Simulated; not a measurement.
# CH3Cl (chloromethane): a chain of runs

We compute a structure relaxation (singlet CH3Cl, CCSD(T)/def2-SVP), then the harmonic vibrations (singlet CH3Cl, CCSD(T)/def2-SVP), then the energy (singlet CH3Cl, MP2/STO-3G), then a single-point energy (doublet CH3Cl+, UMP2/STO-3G), then a geometry optimisation (doublet CH3Cl+, UCCSD(T)/def2-SVP) of CH3Cl. 

The results are computed with an electronic-structure code.

5 further runs of the same task are left out: 4 for a known fault of the program, 1 set aside as unsound or not needed.

**The experiment to reproduce.**

NIST CCCBDB quotes, for the gas: vertical ionisation energy 11.29 eV; adiabatic ionisation energy 11.26 eV.

How close the calculation comes is told below.

## (1) The system as given

The species is CH3Cl (5 atoms), meant as a singlet with charge 0. As SMILES, `CCl`. All atoms were displaced at random from a relaxed shape. The run starts from this shape.

Bond lengths: C1–Cl2 1.878 Å, C1–H3 1.020 Å, C1–H4 1.081 Å, C1–H5 1.174 Å. Angles: Cl2–C1–H3 99.3°, Cl2–C1–H4 111.7°, Cl2–C1–H5 107.2°, H3–C1–H4 107.1°, H3–C1–H5 118.2°, H4–C1–H5 112.7°.

## (2) A structure relaxation at CCSD(T)/def2-SVP (run 1)

in.yaml reads:

```yaml
crystal:
  periodic: [false, false, false]
  atoms:
    - {symbol: C, position_ang: [-0.178814, 0.043778, 0.052969]}
    - {symbol: Cl, position_ang: [1.521787, -0.344176, -0.643369]}
    - {symbol: H, position_ang: [-0.246821, -0.702115, 0.745068]}
    - {symbol: H, position_ang: [-0.958169, -0.127102, -0.675786]}
    - {symbol: H, position_ang: [-0.151904, 1.153502, 0.435338]}
basis:
  gaussian: {orbitals: def2-SVP}
correlation: {method: ccsd_t}
scf: {omitted_lower_state_checks: [cluster_reference]}
relax: {}
```

The run is started by

```console
dft run in.yaml --threads 1 --pin off --max-ram 2610MiB --events-out events.jsonl --progress --plain --runs-dir runs
```

Output:

```text
Warning: RAYON_NUM_THREADS=1 ignored (pool sized by the plan → 1); use --threads N
The last accepted step is kept in runs//last_step.txt (removed where the run ends without a failure and the disk answers)
[... 65 lines left out ...]
6 core orbitals not correlated: weight in the atoms' cores, before any rotation towards them, 1.000 or more for the frozen orbitals, at most 0.000 for the correlated occupied ones
[... 52 lines left out ...]
Dipole moment:    -0.329726     0.067113     0.149215 e Å
Checks for a lower state left out: cluster_reference
```

It took 6.6 s on 1 thread of Arm Neoverse V2, shared host; peak memory 0.13 GiB.

The path in brief:

```
step  energy from the first frame kept (eV)  largest force (eV/Å)
   1                                 0.0000                4.4188
   2                                -0.3485                1.3535
   3                                -0.3827                0.5167
   4                                -0.3884                0.0367
   5                                -0.3885                0.0066
```

After the run. Bond lengths: C1–Cl2 1.785 Å, C1–H3 1.098 Å, C1–H4 1.098 Å, C1–H5 1.098 Å. Angles: Cl2–C1–H3 109.2°, Cl2–C1–H4 109.2°, Cl2–C1–H5 109.2°, H3–C1–H4 109.7°, H3–C1–H5 109.7°, H4–C1–H5 109.7°.

## (3) Vibrational wavenumbers at CCSD(T)/def2-SVP (run 2)

job.yaml reads:

```yaml
crystal:
  periodic: [false, false, false]
  atoms:
    - {symbol: C, position_ang: [-0.128513, 0.030374, 0.039743]}
    - {symbol: Cl, position_ang: [1.470620, -0.295125, -0.683941]}
    - {symbol: H, position_ang: [-0.303042, -0.675578, 0.862445]}
    - {symbol: H, position_ang: [-0.904224, -0.094855, -0.727225]}
    - {symbol: H, position_ang: [-0.148762, 1.059071, 0.423197]}
basis:
  gaussian:
    orbitals: def2-SVP
scf:
  omitted_lower_state_checks: [cluster_reference]
phonons:
  temperatures:
    t_min: 200
    t_max: 1000
    t_step: 200
correlation:
  method: ccsd_t
```

The run is started by

```console
dft run job.yaml --threads 1 --pin off --max-ram 2610MiB --events-out events.jsonl --progress --plain --runs-dir runs
```

Output:

```text
Warning: RAYON_NUM_THREADS=1 ignored (pool sized by the plan → 1); use --threads N
[... 44 lines left out ...]
6 core orbitals not correlated: weight in the atoms' cores, before any rotation towards them, 1.000 or more for the frozen orbitals, at most 0.000 for the correlated occupied ones
[... 243 lines left out ...]
6 core orbitals not correlated: weight in the atoms' cores, before any rotation towards them, 1.000 or more for the frozen orbitals, at most 0.000 for the correlated occupied ones
[... 229 lines left out ...]
Dipole moment:    -0.329726     0.067113     0.149215 e Å
[... 1 line left out ...]
Checks for a lower state left out: cluster_reference
```

It took 31 s on 1 thread of Arm Neoverse V2, shared host; peak memory 0.12 GiB.

## (4) A single-point energy at MP2/STO-3G (run 3)

input.yaml reads:

```yaml
crystal:
  periodic: [false, false, false]
  atoms:
    - {symbol: C, position_ang: [-0.128513, 0.030374, 0.039743]}
    - {symbol: Cl, position_ang: [1.470620, -0.295125, -0.683941]}
    - {symbol: H, position_ang: [-0.303042, -0.675578, 0.862445]}
    - {symbol: H, position_ang: [-0.904224, -0.094855, -0.727225]}
    - {symbol: H, position_ang: [-0.148762, 1.059071, 0.423197]}
basis:
  gaussian: {orbitals: STO-3G}
correlation: {method: mp2}
output: {orbitals: {seedname: orbitals}}
```

The run is started by

```console
dft run input.yaml --threads 1 --pin off --max-ram 2610MiB --events-out events.jsonl --progress --plain --runs-dir runs
```

Output:

```text
Warning: RAYON_NUM_THREADS=1 ignored (pool sized by the plan → 1); use --threads N
Functional definition: HF
  name "HF"
  exchange = exact_x
  correlation = 0
204 factors; integrals over basis functions are off by at most 2.6e-5 eV
mean field evaluation 1: about -13433.6552 eV, gradient 1.6e1 eV
mean field evaluation 2: about -13433.7209 eV, gradient 1.6e1 eV
mean field evaluation 4: about -13434.8735 eV, gradient 9.2e-1 eV
mean field evaluation 8: about -13434.8772 eV, gradient 2.1e-6 eV
mean field -13434.87716039 eV, -493.7226291577 hartree, gradient 4.1e-7 eV, S^2 0.000000; 0 other end points of the search recorded, 0 dependent functions left out
6 core orbitals not correlated: weight in the atoms' cores, before any rotation towards them, 1.000 or more for the frozen orbitals, at most 0.000 for the correlated occupied ones
reference -13434.87716039 eV, -493.7226291577 hartree; 7, 7 occupied and 4, 4 virtual orbitals, 204 factors
second order -1.72893593 eV of doubles, -0.00000000 eV of singles
Total energy: -13436.60609633 eV, -493.7861663813 hartree
```

Wall time 0.06 s (1 thread of Arm Neoverse V2, shared host).

## (5) The doublet cation: a single-point energy at UMP2/STO-3G (run 4)

molecule.yaml reads:

```yaml
basis:
  gaussian: {orbitals: STO-3G}
crystal:
  periodic: [false, false, false]
  atoms:
    - {symbol: C, position_ang: [-0.128513, 0.030374, 0.039743]}
    - {symbol: Cl, position_ang: [1.470620, -0.295125, -0.683941]}
    - {symbol: H, position_ang: [-0.303042, -0.675578, 0.862445]}
    - {symbol: H, position_ang: [-0.904224, -0.094855, -0.727225]}
    - {symbol: H, position_ang: [-0.148762, 1.059071, 0.423197]}
total_charge: 1
magnetization: {spin_polarized: true, initial_magnetization: 1}
correlation: {method: mp2}
```

The run is started by

```console
dft run molecule.yaml --threads 1 --pin off --max-ram 2610MiB --events-out events.jsonl --progress --plain --runs-dir runs
```

Output, cut to the lines that bear on the results:

```text
Warning: RAYON_NUM_THREADS=1 ignored (pool sized by the plan → 1); use --threads N
[... 2 set-up lines as earlier in the session ...]
[...]
203 factors; integrals over basis functions are off by at most 2.6e-5 eV
[...]
mean field -13425.26039221 eV, -493.3692194454 hartree, gradient 2.7e-10 eV, S^2 0.752881; 6 other end points of the search recorded, 0 dependent functions left out
6 core orbitals not correlated: weight in the atoms' cores, before any rotation towards them, 1.000 or more for the frozen orbitals, at most 0.000 for the correlated occupied ones
reference -13425.26039221 eV, -493.3692194454 hartree; 7, 6 occupied and 4, 5 virtual orbitals, 203 factors
second order -1.62029001 eV of doubles, -0.00000000 eV of singles
Total energy: -13426.88068222 eV, -493.4287640050 hartree
```

Wall time 0.5 s (1 thread of Arm Neoverse V2, shared host).

## (6) The doublet cation: a geometry optimisation at UCCSD(T)/def2-SVP (run 5)

in.yaml reads:

```yaml
crystal:
  periodic: [false, false, false]
  atoms:
    - symbol: C
      position_ang: [-0.128513, 0.030374, 0.039743]
    - symbol: Cl
      position_ang: [1.470620, -0.295125, -0.683941]
    - symbol: H
      position_ang: [-0.303042, -0.675578, 0.862445]
    - symbol: H
      position_ang: [-0.904224, -0.094855, -0.727225]
    - symbol: H
      position_ang: [-0.148762, 1.059071, 0.423197]
basis:
  gaussian: {orbitals: def2-SVP}
total_charge: 1
magnetization: {spin_polarized: true, initial_magnetization: 1}
correlation: {method: ccsd_t}
scf: {omitted_lower_state_checks: [cluster_reference]}
relax: {}
```

The run is started by

```console
dft run in.yaml --threads 1 --pin off --max-ram 2610MiB --events-out events.jsonl --progress --plain --runs-dir runs
```

Output:

```text
Warning: RAYON_NUM_THREADS=1 ignored (pool sized by the plan → 1); use --threads N
[... 1 set-up line as earlier in the session ...]
[... 17 lines left out ...]
6 core orbitals not correlated: weight in the atoms' cores, before any rotation towards them, 1.000 or more for the frozen orbitals, at most 0.000 for the correlated occupied ones
[... 140 lines left out ...]
6 core orbitals not correlated: weight in the atoms' cores, before any rotation towards them, 1.000 or more for the frozen orbitals, at most 0.000 for the correlated occupied ones
[... 129 lines left out ...]
Dipole moment:    -0.273309     0.037792     0.141198 e Å
Checks for a lower state left out: cluster_reference
```

Run time: 77 s. Hardware: 1 thread of Arm Neoverse V2, shared host; peak memory 0.22 GiB.

Step by step:

```
step  energy from the first frame kept (eV)  largest force (eV/Å)
   1                                 0.0000                1.1540
   2                                -0.0540                0.3771
   3                                -0.0571                0.0935
   4                                -0.0574                0.0683
   5                                -0.0577                0.0794
   6                                -0.0578                0.0383
   7                                -0.0579                0.0055
```

After the run. Bond lengths: C1–Cl2 1.782 Å, C1–H3 1.115 Å, C1–H4 1.099 Å, C1–H5 1.099 Å. Angles: Cl2–C1–H3 102.2°, Cl2–C1–H4 108.1°, Cl2–C1–H5 108.2°, H3–C1–H4 110.3°, H3–C1–H5 110.4°, H4–C1–H5 116.7°.

## (7) Results

```
                                                                                 quantity          value
                                         run 1, CCSD(T)/def2-SVP: total energy at the end  -499.25521 Eh
                              run 1, CCSD(T)/def2-SVP: dipole moment (correlated density)         1.77 D
                     run 1, CCSD(T)/def2-SVP: correlation energy (6 core orbitals frozen)     -320.7 mEh
                                                  run 1, CCSD(T)/def2-SVP: (T) correction      -7.01 mEh
                                                   run 1, CCSD(T)/def2-SVP: T1 diagnostic          0.007
                                        run 2, CCSD(T)/def2-SVP: largest force on an atom     0.007 eV/Å
                                      run 2, CCSD(T)/def2-SVP: lowest harmonic wavenumber       756 cm⁻¹
                                     run 2, CCSD(T)/def2-SVP: highest harmonic wavenumber      3215 cm⁻¹
                                               run 2, CCSD(T)/def2-SVP: zero-point energy   100.0 kJ/mol
                                                          run 3, MP2/STO-3G: total energy  -493.78617 Eh
                                   run 3, MP2/STO-3G: HOMO energy (Hartree–Fock orbitals)      -10.38 eV
                                   run 3, MP2/STO-3G: LUMO energy (Hartree–Fock orbitals)       10.14 eV
                                 run 3, MP2/STO-3G: HOMO–LUMO gap (Hartree–Fock orbitals)       20.52 eV
                           run 3, MP2/STO-3G: correlation energy (6 core orbitals frozen)      -63.5 mEh
                                                      doublet cation, run 4: total energy  -493.42876 Eh
                       doublet cation, run 4: correlation energy (6 core orbitals frozen)      -59.5 mEh
                                 doublet cation, run 4: ⟨S²⟩ of the reference determinant          0.753
                                           doublet cation, run 5: total energy at the end  -498.85466 Eh
                       doublet cation, run 5: correlation energy (6 core orbitals frozen)     -298.5 mEh
                                                    doublet cation, run 5: (T) correction      -7.17 mEh
                                 doublet cation, run 5: ⟨S²⟩ of the reference determinant          0.758
                                                     doublet cation, run 5: T1 diagnostic          0.020
                           vertical ionisation energy (to the doublet cation), MP2/STO-3G       9.725 eV
adiabatic ionisation energy (to the doublet cation, no zero-point term), CCSD(T)/def2-SVP      10.900 eV
```

At MP2/STO-3G: removing an electron at fixed nuclei costs 9.73 eV (938 kJ/mol). The measured vertical value is 11.29 eV (NIST CCCBDB): this level is 1.56 eV (14 %) too low. In a minimal basis such a difference can be off by several eV, whatever the method. At CCSD(T)/def2-SVP: the adiabatic ionisation energy (to the doublet cation, no zero-point term) is 10.90 eV (251 kcal/mol). The measured adiabatic value is 11.26 eV (NIST CCCBDB), which includes the change in zero-point energy. The optimisation (run 1, CCSD(T)/def2-SVP) took 4 steps and changed the energy by -0.389 eV.
